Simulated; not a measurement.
NbCo2 (cubic Laves (MgCu2 type), Fd-3m), plane-wave PAW PBE, all energies at zero smearing, with the estimated change up to a 700 eV cutoff added, with one set of potentials and settings (totals compare only within such a set). Cell of 6 atoms (2 Nb, 4 Co): -29610.167 eV.

| element | reference phase | E (eV/atom) |
|---|---|---|
| Nb | Im-3m, 1 atoms in the cell | -4552.2836 |
| Co | P6_3/mmc, 2 atoms in the cell, spin-polarised | -5126.1559 |

Formation energy per atom, worked out: (-29610.167 − 2×(-4552.2836) − 4×(-5126.1559))/6 = -0.163 eV/atom (-16 kJ per mol of atoms), at 0 K, without zero-point energy or fitted corrections.

Measured, for comparison: ΔH_f (eV/atom) -0.07 [room temperature; 298 K; as given in Amanda Wang, Ryan Kingsbury, Matthew McDermott et al., Scientific Reports (2021), doi:10.1038/s41598-021-94550-5] against -0.16. The calculation is for a static lattice.

The workflow started from an entry of the Crystallography Open Database (COD). Its standing as an ambient phase is unchecked. The PBE relaxation kept the symmetry of its start; whether a distortion lowers the energy is not shown. The workflow began spin-polarised and lost its moments. The references are the lowest solids computed at this level, not always the standard phases.

Potentials: the later of the program's two PAW sets.
